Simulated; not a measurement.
LiBr (rock salt, space group No. 225), DFT-PBEsol with PAW potentials, all energies at zero smearing, with the estimated change up to a 700 eV cutoff added, with one set of potentials and settings (totals compare only within such a set). Cell of 2 atoms (1 Li, 1 Br): -2942.589 eV.

| element | reference phase | E (eV/atom) |
|---|---|---|
| Li | Fm-3m, 1 atoms in the cell | -203.0014 |
| Br | Cmce, 4 atoms in the cell | -2736.4737 |

Formation energy per atom, worked out: (-2942.589 − 1×(-203.0014) − 1×(-2736.4737))/2 = -1.557 eV/atom (-150 kJ per mol of atoms), at 0 K, without zero-point energy or fitted corrections.

Measured, for comparison: ΔH_f (eV/atom) -1.82 [room temperature; 298 K; as given in Amanda Wang, Ryan Kingsbury, Matthew McDermott et al., Scientific Reports (2021), doi:10.1038/s41598-021-94550-5] against -1.56. The calculation is for a static lattice.

The PBEsol relaxation kept the symmetry of its start. The references are the lowest solids computed at this level, not always the standard phases.

Potentials: the later of the program's two PAW sets.
